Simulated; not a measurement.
In LDA (plane waves, PAW), CuCl in the zinc blende structure (F-43m) relaxes to a = 5.208 Å. Cu has 4 nearest neighbours from 2.26 Å (tetrahedral); Cl has 4 nearest neighbours from 2.26 Å (tetrahedral). Its formation energy from the elements is -0.39 eV/atom, with no fitted shifts.

The Kohn–Sham gap is 0.63 eV (direct). The valence maximum lies at Γ and the conduction minimum at Γ. Electrons at the band edge weigh 0.20 mₑ (isotropic).

An equation-of-state fit gives a bulk modulus of 743 kbar. The relaxed-ion elastic constants in GPa are C11 = 83.7, C12 = 69.7, C44 = 18.1. The elastic constants imply a Debye temperature near 212 K. Perturbation theory gives ε∞ = 5.62. Letting the ions move raises it to ε0 = 7.35. Born charges are Cu +1.01, Cl -1.01 e. The phonon dispersion is stable (no imaginary branch). Without the LO–TO term the highest mode at Γ lies at 190 cm⁻¹.

Measured, for comparison: gap (eV) 3.39 [0 K or low temperature; 2 K; as given in arXiv:1206.3780] against 0.63; a (Å) 5.409 [0 K or low temperature; extrapolated to low temperature; as given in arXiv:1206.3780] against 5.208; B₀ (GPa) 38.1 [temperature not stated; as given in Abhijith M. Gopakumar, M. K. Gupta, R. Mittal et al., Physical Chemistry Chemical Physics (2017), arXiv:1612.07068] against 74.3. The calculation is for a static lattice.

The LDA relaxation kept the symmetry of its start. The run is not spin-polarised. The references are the lowest solids computed at this level, not always the standard phases (solids in place of the gases).

Potentials: the later of the program's two PAW sets.
